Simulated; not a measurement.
**Cs: computed property card**

Cs:
```yaml
crystal:
  lattice:
    - [-2.87956, 2.87956, 2.87956]
    - [2.87956, -2.87956, 2.87956]
    - [2.87956, 2.87956, -2.87956]
  atoms:
    - { symbol: Cs, position: [0.00000, 0.00000, 0.00000] }
```

Space group Im-3m (No. 229), bcc (W type); conventional cell a = b = c = 5.759 Å, α = β = γ = 90.00°.

Method: LDA in a plane-wave PAW code. The cell and atoms are relaxed at this level. Other levels are named where they apply.

**Cell and energy**

Volume per atom: 95.51 Å³
Density: 2.31 g/cm³

**Electronic structure**

- Electronic character = metallic (no gap)
- Density of states at the Fermi level = 1.4 states/eV per atom (mean over ±0.08 eV)

**Mechanics**

- Elastic constants (relaxed ions, GPa) = C11 = 2.8, C12 = 2.3, C44 = 1.9
- Mechanical stability = stable (all eigenvalues of C positive)
- Hill bulk and shear moduli = 2.5 and 0.9 GPa
- Young's modulus = 2.4 GPa
- Poisson's ratio = 0.34
- Debye temperature from the elastic constants = 45.6 K

Measured values beside these (the calculation is for a static lattice, so differences also hold thermal and zero-point effects unless the basis says static lattice):

| quantity | measured | LDA | basis and source |
|---|---|---|---|
| a (Å) | 6.039 | 5.759 | static lattice; 0 K; as given in Gábor I. Csonka, John P. Perdew, Adrienn Ruzsinszky et al., Physical Review B (2009), arXiv:0903.4037 |
| C11 (GPa) | 2.6 | 2.8 | temperature not stated; as given in arXiv:1601.06701 |
| C12 (GPa) | 2.2 | 2.3 | temperature not stated; as given in arXiv:1601.06701 |
| C44 (GPa) | 1.6 | 1.9 | temperature not stated; as given in arXiv:1601.06701 |

The LDA relaxation kept the symmetry of its start. The volume lies 13 % below the measured one (static lattice; 0 K; as given in Gábor I. Csonka, John P. Perdew, Adrienn Ruzsinszky et al., Physical Review B (2009), arXiv:0903.4037). As this level gives no gap, shear constants depend on the k-mesh and smearing (Fermi–Dirac, 0.1 eV here). Scalar-relativistic: spin–orbit coupling is off unless named, which matters more the heavier the elements.

Potentials: the later of the program's two PAW sets.
